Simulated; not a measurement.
PbCl2 (Pnma, No. 62) was calculated with HSE06 (plane waves, PAW).

Run with plane-wave cutoff 500 eV, 4×6×4 k mesh (along the axes of the cell as run), gaussian smearing 0.02 eV, scalar-relativistic PAW data made under PBE.

Cell (relaxed with r²SCAN):

Space group Pnma (No. 62); a = 7.6730 Å, b = 4.5506 Å, c = 9.1778 Å, α = 90.00°, β = 90.00°, γ = 90.00°

```tsv
atom	site	symmetry	x	y	z
Pb	4c	.m.	0.2368	0.7500	0.4101
Cl	4c	.m.	0.4832	0.2500	0.1578
Cl	4c	.m.	0.1421	0.7500	0.0781
```

Predict the band gap.


- band gap = 4.85 eV (on the SCF k mesh)

Measured, for comparison: band gap 4.86 eV (temperature not stated, not corrected to a static lattice; as tabulated in Jishi et al. (2016), arXiv:1606.03425).

Note: cell and atoms aren't relaxed at this level (largest force component 0.06 eV/Å, pressure 0.4 GPa).

Spin–orbit coupling is not included; with these elements it can move the gap by several tenths of an eV or more.

Cost on a shared machine: around 50 core-minutes (rough).

The program is a code for electronic structure.
